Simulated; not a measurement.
**C5H11Cl: a spread of methods and bases**

How do the results and run time of C5H11Cl respond when the settings are drawn wide?

The runs use an electronic-structure code, Gaussian basis; the settings change from run to run.

**1. The geometry**

The geometry comes from an earlier relaxation with PBE0-D4 in a triple-zeta def2 set; it is a stationary point, not always the lowest conformer.

SMILES `CCCCCCl`, 17 atoms, charge 0, spin multiplicity 1.

Atoms are counted from 1 here; the program's logs count them from 0.

Bond lengths: C1–C2 1.519 Å, C1–H7 1.093 Å, C1–H8 1.092 Å, C1–H9 1.094 Å, C2–C3 1.520 Å, C2–H10 1.096 Å, C2–H11 1.096 Å, C3–C4 1.518 Å, C3–H12 1.095 Å, C3–H13 1.098 Å, C4–C5 1.511 Å, C4–H14 1.098 Å, C4–H15 1.095 Å, C5–Cl6 1.790 Å, C5–H16 1.089 Å, C5–H17 1.091 Å. Angles: C2–C1–H7 111.1°, C2–C1–H8 111.6°, C2–C1–H9 111.1°, H7–C1–H8 107.7°, H7–C1–H9 107.5°, H8–C1–H9 107.7°, C1–C2–C3 112.9°, C1–C2–H10 109.6°, C1–C2–H11 109.6°, C3–C2–H10 109.4°, C3–C2–H11 109.1°, H10–C2–H11 106.0°, C2–C3–C4 112.9°, C2–C3–H12 109.5°, C2–C3–H13 109.4°, C4–C3–H12 109.3°, C4–C3–H13 109.3°, H12–C3–H13 106.2° and more.

**2. SPW92/6-31G**

This run has high accuracy.

File in.yaml:

```yaml
crystal:
  periodic: [false, false, false]
  atoms:
    - {symbol: C, position_ang: [-1.557665, -1.643160, -1.193554]}
    - {symbol: C, position_ang: [-0.881092, -1.081282, 0.044377]}
    - {symbol: C, position_ang: [0.060696, 0.069414, -0.268598]}
    - {symbol: C, position_ang: [0.738156, 0.632691, 0.967757]}
    - {symbol: C, position_ang: [1.688082, 1.774295, 0.691919]}
    - {symbol: Cl, position_ang: [0.842202, 3.224389, 0.070570]}
    - {symbol: H, position_ang: [-2.144087, -0.874170, -1.703875]}
    - {symbol: H, position_ang: [-2.232195, -2.465440, -0.944715]}
    - {symbol: H, position_ang: [-0.820979, -2.022017, -1.907558]}
    - {symbol: H, position_ang: [-0.326411, -1.877542, 0.554794]}
    - {symbol: H, position_ang: [-1.641426, -0.738870, 0.755836]}
    - {symbol: H, position_ang: [-0.492947, 0.868132, -0.772793]}
    - {symbol: H, position_ang: [0.826022, -0.268234, -0.979144]}
    - {symbol: H, position_ang: [1.321588, -0.157094, 1.458641]}
    - {symbol: H, position_ang: [-0.013963, 0.959543, 1.693293]}
    - {symbol: H, position_ang: [2.205566, 2.092642, 1.595876]}
    - {symbol: H, position_ang: [2.428472, 1.506715, -0.062826]}
basis:
  gaussian: {orbitals: 6-31G}
hamiltonian: {xc: {name: SPW92}}
accuracy: high
```

Launch:

```console
$ dft run in.yaml --threads 2 --pin off --events-out ev --progress --plain --max-ram 22528MiB --backend cpu
```

The program printed:

```text
Functional definition: SPW92
  name "SPW92"
  cite "Dirac, Proc. Camb. Phil. Soc. 26, 376 (1930) doi:10.1017/S0305004100016108"
  cite "Slater, Phys. Rev. 81, 385 (1951) doi:10.1103/PhysRev.81.385"
  cite "Perdew & Wang, Phys. Rev. B 45, 13244 (1992) doi:10.1103/PhysRevB.45.13244"
  exchange = slater_x
  correlation = pw_c
2193 factors; integrals over basis functions are off by at most 6.2e-9 eV
mean field evaluation 1: about -17780.0637 eV, gradient 7.2e1 eV
mean field evaluation 2: about -17763.0636 eV, gradient 1.1e2 eV
mean field evaluation 4: about -17793.3677 eV, gradient 4.8e0 eV
mean field evaluation 8: about -17793.4000 eV, gradient 6.6e-2 eV
mean field evaluation 16: about -17793.4000 eV, gradient 4.9e-6 eV
mean field -17793.39996777 eV, -653.8953880158 hartree, gradient 5.4e-8 eV, S^2 0.000000; 0 other end points of the search recorded, 0 dependent functions left out
reference -17793.39997077 eV, -653.8953881262 hartree; 29, 29 occupied and 51, 51 virtual orbitals, 2193 factors
Total energy: -17793.39997077 eV, -653.8953881262 hartree
```

Run time: 2.7 s. Hardware: 2 threads of AMD EPYC 7R13, shared host; peak memory 0.31 GiB.

**3. wB97X-V/STO-3G**

Options: charge +1, multiplicity 2.

in.yaml, as its differences from that of step 2:

```diff
@@ -21,4 +21,6 @@
 basis:
-  gaussian: {orbitals: 6-31G}
-hamiltonian: {xc: {name: SPW92}}
-accuracy: high
+  gaussian: {orbitals: STO-3G}
+total_charge: 1
+magnetization: {spin_polarized: true, initial_magnetization: 1}
+hamiltonian: {xc: {name: wB97X-V}}
+output: {forces: true}
```

The command is unchanged.

The program printed, cut to the lines that bear on the results:

```text
Functional definition: wB97X-V
  name "wB97X-V"
  cite "Mardirossian & Head-Gordon, Phys. Chem. Chem. Phys. 16, 9904 (2014) doi:10.1039/C3CP54374A"
  cite "Becke, J. Chem. Phys. 107, 8554 (1997) doi:10.1063/1.475007"
  cite "Vydrov & Van Voorhis, J. Chem. Phys. 133, 244103 (2010) doi:10.1063/1.3521275"
[...]
      + integral(e_c_pw_opposite_spin*poly(b97_u_opposite, cos0, cos1)) + vv10(b, c)
611 factors; integrals over basis functions are off by at most 3.5e-5 eV
237 factors; integrals over basis functions are off by at most 1.3e-6 eV
[...]
mean field -17676.08963877 eV, -649.5843129408 hartree, gradient 4.5e-6 eV, S^2 0.751170; 6 other end points of the search recorded, 0 dependent functions left out
[...]
reference -17676.08963738 eV, -649.5843128899 hartree; 29, 28 occupied and 16, 17 virtual orbitals, 611 factors
Total energy: -17676.08963738 eV, -649.5843128899 hartree
[...]
Atom 7 at    -2.232195    -2.465440    -0.944715 Å, force    -0.121540    -0.307654     0.452292 eV/Å
Atom 8 at    -0.820979    -2.022017    -1.907558 Å, force     0.166425    -0.158751    -0.186797 eV/Å
Atom 9 at    -0.326411    -1.877542     0.554794 Å, force     0.108758    -0.418719     0.107507 eV/Å
Atom 10 at    -1.641426    -0.738870     0.755836 Å, force    -0.150921     0.238764     0.295377 eV/Å
Atom 11 at    -0.492947     0.868132    -0.772793 Å, force    -0.137982     0.731883    -0.182743 eV/Å
Atom 12 at     0.826022    -0.268234    -0.979144 Å, force     0.097660    -0.201538    -0.346740 eV/Å
Atom 13 at     1.321588    -0.157094     1.458641 Å, force     0.318654    -0.169407     0.166878 eV/Å
Atom 14 at    -0.013963     0.959543     1.693293 Å, force    -0.249939     0.131569     0.317403 eV/Å
Atom 15 at     2.205566     2.092642     1.595876 Å, force     0.256366     0.383477     1.301395 eV/Å
Atom 16 at     2.428472     1.506715    -0.062826 Å, force     0.572419    -0.030067    -0.568347 eV/Å
Dipole moment:     0.593449     0.361357     0.330880 e Å
```

Run time: 13 s. Hardware: 2 threads of AMD EPYC 7R13, shared host; peak memory 0.38 GiB.

Largest force 2.880 eV/Å, ⟨S²⟩ 0.751.

**4. B3LYP/6-31++G****

This run has multiplicity 3, coordinates scaled by 1.12, D3(BJ) dispersion.

File in.yaml:

```yaml
crystal:
  periodic: [false, false, false]
  atoms:
    - {symbol: C, position_ang: [-1.744585, -1.840339, -1.336781]}
    - {symbol: C, position_ang: [-0.986823, -1.211036, 0.049703]}
    - {symbol: C, position_ang: [0.067980, 0.077743, -0.300830]}
    - {symbol: C, position_ang: [0.826734, 0.708614, 1.083888]}
    - {symbol: C, position_ang: [1.890652, 1.987210, 0.774949]}
    - {symbol: Cl, position_ang: [0.943267, 3.611316, 0.079039]}
    - {symbol: H, position_ang: [-2.401377, -0.979071, -1.908340]}
    - {symbol: H, position_ang: [-2.500059, -2.761293, -1.058081]}
    - {symbol: H, position_ang: [-0.919496, -2.264660, -2.136465]}
    - {symbol: H, position_ang: [-0.365580, -2.102847, 0.621369]}
    - {symbol: H, position_ang: [-1.838397, -0.827534, 0.846536]}
    - {symbol: H, position_ang: [-0.552101, 0.972308, -0.865528]}
    - {symbol: H, position_ang: [0.925145, -0.300422, -1.096641]}
    - {symbol: H, position_ang: [1.480178, -0.175945, 1.633678]}
    - {symbol: H, position_ang: [-0.015639, 1.074688, 1.896488]}
    - {symbol: H, position_ang: [2.470234, 2.343759, 1.787381]}
    - {symbol: H, position_ang: [2.719889, 1.687521, -0.070365]}
basis:
  gaussian: {orbitals: "6-31++G**"}
magnetization: {spin_polarized: true, initial_magnetization: 2}
hamiltonian: {xc: {name: B3LYP}, dispersion: d3bj}
output: {forces: true}
```

Same command.

The program printed, cut to the lines that bear on the results:

```text
Functional definition: B3LYP
  name "B3LYP"
  cite "Stephens, Devlin, Chabalowski & Frisch, J. Phys. Chem. 98, 11623 (1994) doi:10.1021/j100096a001"
  cite "Becke, Phys. Rev. A 38, 3098 (1988) doi:10.1103/PhysRevA.38.3098"
  cite "Lee, Yang & Parr, Phys. Rev. B 37, 785 (1988) doi:10.1103/PhysRevB.37.785"
  cite "Vosko, Wilk & Nusair, Can. J. Phys. 58, 1200 (1980) doi:10.1139/p80-159"
[...]
1668 factors; integrals over basis functions are off by at most 9.3e-4 eV
[...]
mean field -17879.39828291 eV, -657.0557678057 hartree, gradient 1.0e-7 eV, S^2 2.004645; 5 other end points of the search recorded, 0 dependent functions left out
[...]
reference -17879.39870949 eV, -657.0557834820 hartree; 30, 28 occupied and 154, 156 virtual orbitals, 1668 factors
Total energy: -17879.95701157 eV, -657.0763007051 hartree
[...]
Atom 7 at    -2.500059    -2.761293    -1.058081 Å, force     1.929969     2.327973    -0.560862 eV/Å
Atom 8 at    -0.919496    -2.264660    -2.136465 Å, force    -1.995938     1.088054     2.069723 eV/Å
Atom 9 at    -0.365580    -2.102847     0.621369 Å, force    -1.487657     2.225454    -1.526040 eV/Å
Atom 10 at    -1.838397    -0.827534     0.846536 Å, force     2.094561    -0.890144    -2.066937 eV/Å
Atom 11 at    -0.552101     0.972308    -0.865528 Å, force     1.460774    -2.153822     1.464950 eV/Å
Atom 12 at     0.925145    -0.300422    -1.096641 Å, force    -2.116568     0.886633     2.046700 eV/Å
Atom 13 at     1.480178    -0.175945     1.633678 Å, force    -1.774064     2.009601    -1.401774 eV/Å
Atom 14 at    -0.015639     1.074688     1.896488 Å, force     2.003167    -0.861004    -2.101067 eV/Å
Atom 15 at     2.470234     2.343759     1.787381 Å, force    -1.200636    -0.837038    -1.980517 eV/Å
Atom 16 at     2.719889     1.687521    -0.070365 Å, force    -1.735315     0.680547     2.098354 eV/Å
Dipole moment:    -0.010920    -0.206964     0.055620 e Å
```

It took 49 s on 2 threads of AMD EPYC 7R13, shared host; peak memory 0.94 GiB.

Largest force 6.201 eV/Å, dipole 1.03 D, ⟨S²⟩ 2.005.

**5. B3LYP5/def2-SVPD**

File in.yaml:

```yaml
crystal:
  periodic: [false, false, false]
  atoms:
    - {symbol: C, position_ang: [-1.557665, -1.643160, -1.193554]}
    - {symbol: C, position_ang: [-0.881092, -1.081282, 0.044377]}
    - {symbol: C, position_ang: [0.060696, 0.069414, -0.268598]}
    - {symbol: C, position_ang: [0.738156, 0.632691, 0.967757]}
    - {symbol: C, position_ang: [1.688082, 1.774295, 0.691919]}
    - {symbol: Cl, position_ang: [0.842202, 3.224389, 0.070570]}
    - {symbol: H, position_ang: [-2.144087, -0.874170, -1.703875]}
    - {symbol: H, position_ang: [-2.232195, -2.465440, -0.944715]}
    - {symbol: H, position_ang: [-0.820979, -2.022017, -1.907558]}
    - {symbol: H, position_ang: [-0.326411, -1.877542, 0.554794]}
    - {symbol: H, position_ang: [-1.641426, -0.738870, 0.755836]}
    - {symbol: H, position_ang: [-0.492947, 0.868132, -0.772793]}
    - {symbol: H, position_ang: [0.826022, -0.268234, -0.979144]}
    - {symbol: H, position_ang: [1.321588, -0.157094, 1.458641]}
    - {symbol: H, position_ang: [-0.013963, 0.959543, 1.693293]}
    - {symbol: H, position_ang: [2.205566, 2.092642, 1.595876]}
    - {symbol: H, position_ang: [2.428472, 1.506715, -0.062826]}
basis:
  gaussian: {orbitals: def2-SVPD}
hamiltonian: {xc: {name: B3LYP5}}
output: {forces: true}
```

The command is unchanged.

The program printed, cut to the lines that bear on the results:

```text
Functional definition: B3LYP5
  name "B3LYP5"
  cite "Stephens, Devlin, Chabalowski & Frisch, J. Phys. Chem. 98, 11623 (1994) doi:10.1021/j100096a001"
  cite "Becke, Phys. Rev. A 38, 3098 (1988) doi:10.1103/PhysRevA.38.3098"
  cite "Lee, Yang & Parr, Phys. Rev. B 37, 785 (1988) doi:10.1103/PhysRevB.37.785"
  cite "Vosko, Wilk & Nusair, Can. J. Phys. 58, 1200 (1980) doi:10.1139/p80-159"
[...]
1825 factors; their error is unknown
[...]
mean field -17875.16332588 eV, -656.9001360052 hartree, gradient 2.6e-5 eV, S^2 0.000000; 0 other end points of the search recorded, 0 dependent functions left out
[...]
reference -17875.16365201 eV, -656.9001479901 hartree; 29, 29 occupied and 186, 186 virtual orbitals, 1825 factors
Total energy: -17875.16365201 eV, -656.9001479901 hartree
Atom 0 at    -1.557665    -1.643160    -1.193554 Å, force    -0.059896    -0.066024    -0.024913 eV/Å
[...]
Atom 7 at    -2.232195    -2.465440    -0.944715 Å, force    -0.155077    -0.189079     0.052040 eV/Å
Atom 8 at    -0.820979    -2.022017    -1.907558 Å, force     0.166139    -0.091676    -0.166754 eV/Å
Atom 9 at    -0.326411    -1.877542     0.554794 Å, force     0.110898    -0.173313     0.114421 eV/Å
Atom 10 at    -1.641426    -0.738870     0.755836 Å, force    -0.163708     0.063880     0.156026 eV/Å
Atom 11 at    -0.492947     0.868132    -0.772793 Å, force    -0.110827     0.144736    -0.108503 eV/Å
Atom 12 at     0.826022    -0.268234    -0.979144 Å, force     0.159620    -0.068410    -0.151152 eV/Å
Atom 13 at     1.321588    -0.157094     1.458641 Å, force     0.118998    -0.160254     0.108031 eV/Å
Atom 14 at    -0.013963     0.959543     1.693293 Å, force    -0.156148     0.052431     0.161571 eV/Å
Atom 15 at     2.205566     2.092642     1.595876 Å, force     0.136670     0.059524     0.202296 eV/Å
Atom 16 at     2.428472     1.506715    -0.062826 Å, force     0.189205    -0.070700    -0.159566 eV/Å
Dipole moment:     0.138425    -0.393928     0.143652 e Å
```

Wall time 7 s (2 threads of AMD EPYC 7R13, shared host); peak memory 0.75 GiB.

Largest force 0.688 eV/Å, dipole 2.12 D.

**6. SVWN5/def2-SVPD**

Options: charge +1, multiplicity 2, atoms shaken by 0.03 Å.

File in.yaml:

```yaml
crystal:
  periodic: [false, false, false]
  atoms:
    - {symbol: C, position_ang: [-1.529559, -1.657567, -1.213574]}
    - {symbol: C, position_ang: [-0.808968, -1.145510, 0.063875]}
    - {symbol: C, position_ang: [0.088006, 0.079203, -0.239356]}
    - {symbol: C, position_ang: [0.747633, 0.690058, 0.991907]}
    - {symbol: C, position_ang: [1.685397, 1.714854, 0.656789]}
    - {symbol: Cl, position_ang: [0.835455, 3.254584, 0.073905]}
    - {symbol: H, position_ang: [-2.155998, -0.873262, -1.676521]}
    - {symbol: H, position_ang: [-2.213715, -2.498839, -0.949998]}
    - {symbol: H, position_ang: [-0.794999, -1.981369, -1.843370]}
    - {symbol: H, position_ang: [-0.340345, -1.896891, 0.523983]}
    - {symbol: H, position_ang: [-1.633915, -0.701057, 0.735866]}
    - {symbol: H, position_ang: [-0.517937, 0.897399, -0.802555]}
    - {symbol: H, position_ang: [0.844120, -0.241784, -1.012658]}
    - {symbol: H, position_ang: [1.319914, -0.122207, 1.495801]}
    - {symbol: H, position_ang: [-0.024694, 0.950811, 1.706751]}
    - {symbol: H, position_ang: [2.237281, 2.116552, 1.570888]}
    - {symbol: H, position_ang: [2.430454, 1.505045, -0.073976]}
basis:
  gaussian: {orbitals: def2-SVPD}
total_charge: 1
magnetization: {spin_polarized: true, initial_magnetization: 1}
hamiltonian: {xc: {name: SVWN5}}
```

The command is unchanged.

The program printed:

```text
Functional definition: SVWN5
  name "SVWN5"
  cite "Dirac, Proc. Camb. Phil. Soc. 26, 376 (1930) doi:10.1017/S0305004100016108"
  cite "Slater, Phys. Rev. 81, 385 (1951) doi:10.1103/PhysRev.81.385"
  cite "Vosko, Wilk & Nusair, Can. J. Phys. 58, 1200 (1980) doi:10.1139/p80-159"
  exchange = slater_x
  correlation = vwn5_c
1825 factors; their error is unknown
mean field evaluation 1: about -17746.9178 eV, gradient 7.7e1 eV
mean field evaluation 2: about -17500.4412 eV, gradient 1.9e2 eV
mean field evaluation 4: about -17769.8689 eV, gradient 3.7e1 eV
mean field evaluation 8: about -17778.3597 eV, gradient 5.4e0 eV
mean field evaluation 16: about -17778.6104 eV, gradient 5.7e-2 eV
mean field evaluation 32: about -17778.6105 eV, gradient 1.1e-5 eV
mean field evaluation 64: about -17778.3821 eV, gradient 1.5e0 eV
mean field -17778.61045430 eV, -653.3518834205 hartree, gradient 1.1e-5 eV, S^2 0.750588; 10 other end points of the search recorded, 0 dependent functions left out
reference -17778.61050792 eV, -653.3518853911 hartree; 29, 28 occupied and 186, 187 virtual orbitals, 1825 factors
Total energy: -17778.61050792 eV, -653.3518853911 hartree
```

Run time: 9.5 s. Hardware: 2 threads of AMD EPYC 7R13, shared host; peak memory 0.52 GiB.

⟨S²⟩ 0.751.

**7. r2SCAN/cc-pVTZ-DK**

Set apart from the defaults: atoms shaken by 0.15 Å, D3(BJ) dispersion, high accuracy, the search for lower states set to light.

File in.yaml:

```yaml
crystal:
  periodic: [false, false, false]
  atoms:
    - {symbol: C, position_ang: [-1.361826, -1.680301, -1.562112]}
    - {symbol: C, position_ang: [-0.745204, -1.023340, -0.019414]}
    - {symbol: C, position_ang: [-0.000790, -0.161975, -0.533959]}
    - {symbol: C, position_ang: [0.881351, 0.409366, 0.898036]}
    - {symbol: C, position_ang: [1.687474, 1.857142, 0.850196]}
    - {symbol: Cl, position_ang: [0.756702, 3.394033, 0.086135]}
    - {symbol: H, position_ang: [-1.995489, -0.950822, -1.715225]}
    - {symbol: H, position_ang: [-2.392282, -2.448469, -0.923629]}
    - {symbol: H, position_ang: [-0.906548, -1.979325, -2.118147]}
    - {symbol: H, position_ang: [-0.328227, -1.899803, 0.508417]}
    - {symbol: H, position_ang: [-1.953652, -0.639621, 0.791027]}
    - {symbol: H, position_ang: [-0.492369, 1.045731, -0.574343]}
    - {symbol: H, position_ang: [0.890609, -0.367442, -0.678348]}
    - {symbol: H, position_ang: [1.249444, 0.179660, 1.441758]}
    - {symbol: H, position_ang: [-0.061792, 1.128436, 1.907943]}
    - {symbol: H, position_ang: [2.260333, 1.911963, 1.337013]}
    - {symbol: H, position_ang: [2.557690, 1.402846, -0.063201]}
basis:
  gaussian: {orbitals: cc-pVTZ-DK}
hamiltonian: {xc: {name: r2SCAN}, dispersion: d3bj}
accuracy: high
scf: {lower_state_search: light}
output: {forces: true}
```

Launch:

```console
$ dft run in.yaml --threads 2 --pin off --events-out ev --progress --plain --max-ram 22528MiB --backend cuda --devices 0, --max-vram 18GiB
```

The program printed, cut to the lines that bear on the results:

```text
Warning: the engine holds no damping parameters fitted to this dispersion correction and functional, so the run takes those fitted to r2scan beside the three-body term, which d3bj leaves out (hamiltonian.dispersion, under Limitations)
Functional definition: r2SCAN
  name "r2SCAN"
  cite "Furness, Kaplan, Ning, Perdew & Sun, J. Phys. Chem. Lett. 11, 8208 (2020) doi:10.1021/acs.jpclett.0c02405"
  cite "Furness, Kaplan, Ning, Perdew & Sun, J. Phys. Chem. Lett. 11, 9248 (2020) doi:10.1021/acs.jpclett.0c03077"
  parent r2scan
[...]
6130 factors; integrals over basis functions are off by at most 2.0e-8 eV
[...]
mean field -17900.38258312 eV, -657.8269266147 hartree, gradient 8.4e-8 eV, S^2 0.000000; 0 other end points of the search recorded, 0 dependent functions left out
[...]
reference -17900.38258415 eV, -657.8269266524 hartree; 29, 29 occupied and 309, 309 virtual orbitals, 6130 factors
Total energy: -17900.51068224 eV, -657.8316341704 hartree
Relativity: scalar
[...]
Atom 6 at    -1.995489    -0.950822    -1.715225 Å, force    -2.714346     3.750838    -1.935972 eV/Å
Atom 7 at    -2.392282    -2.448469    -0.923629 Å, force     3.306580     1.305901    -2.515298 eV/Å
Atom 8 at    -0.906548    -1.979325    -2.118147 Å, force    16.605951   -11.104068   -19.478840 eV/Å
Atom 9 at    -0.328227    -1.899803     0.508417 Å, force    -0.113471     0.624419    -0.068596 eV/Å
Atom 10 at    -1.953652    -0.639621     0.791027 Å, force     3.668329    -0.987598    -2.539104 eV/Å
Atom 11 at    -0.492369     1.045731    -0.574343 Å, force     1.669934    -3.692109    -1.367662 eV/Å
Atom 12 at     0.890609    -0.367442    -0.678348 Å, force     8.193601    -2.200386    -4.268934 eV/Å
Atom 13 at     1.249444     0.179660     1.441758 Å, force    25.748300   -18.844308    36.922184 eV/Å
Atom 14 at    -0.061792     1.128436     1.907943 Å, force     1.397721    -2.371134    -2.494047 eV/Å
Atom 15 at     2.260333     1.911963     1.337013 Å, force    23.780051     4.160017    23.029490 eV/Å
Atom 16 at     2.557690     1.402846    -0.063201 Å, force    -2.213149     1.998332     1.384544 eV/Å
Dipole moment:     0.235325    -0.420988     0.039630 e Å
```

Wall time 19 s (1 × H100 (card shared with other runs) with 2 threads of AMD EPYC 7R13, shared host); peak host memory 1.5 GiB.

Largest force 49.682 eV/Å, dipole 2.32 D.

(Continued in part 2 of 2.)
